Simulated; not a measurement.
NiSO₄ in space group Cmcm (No. 63; Ni on 4a, S on 4c, O on 8g, O on 8f), DFT-r²SCAN with PAW potentials, all energies at zero smearing, with the estimated change up to a 700 eV cutoff added, with one set of potentials and settings (totals compare only within such a set). Cell of 12 atoms (2 Ni, 2 S, 8 O): -18047.042 eV.

```json
[
 {"element": "Ni", "reference phase": "Fm-3m, 1 atoms in the cell, spin-polarised", "E (eV/atom)": "-5845.2912"},
 {"element": "S", "reference phase": "P2/c, 32 atoms in the cell", "E (eV/atom)": "-905.8156"},
 {"element": "O", "reference phase": "C2/m, 4 atoms in the cell, spin-polarised", "E (eV/atom)": "-566.0281"}
]
```

Formation energy per atom, worked out: (-18047.042 − 2×(-5845.2912) − 2×(-905.8156) − 8×(-566.0281))/12 = -1.384 eV/atom (-133 kJ per mol of atoms), at 0 K, without zero-point energy or fitted corrections.

Measured, for comparison: ΔH_f (eV/atom) -1.51 [room temperature; 298 K; as given in Amanda Wang, Ryan Kingsbury, Matthew McDermott et al., Scientific Reports (2021), doi:10.1038/s41598-021-94550-5] against -1.38. The calculation is for a static lattice.

The first step of the workflow began from a Materials Project structure, measured or hypothetical; the Crystallography Open Database files this formula in space group No. 63, but the cells were not matched. Its standing as an ambient phase is unchecked. Symmetry was held in the r²SCAN relaxation, as lowered by the spin order; whether a distortion lowers the energy is not shown. The final state is antiferromagnetic, chosen from 2 collinear starts compared on coarse meshes (ties went to the first, and starts can fall back to one state), not a proven ground state. Other orbital occupations within this spin state were not tried. No Hubbard U is applied. The references are the lowest solids computed at this level, not always the standard phases (solids in place of the gases).

Potentials: the later of the program's two PAW sets.
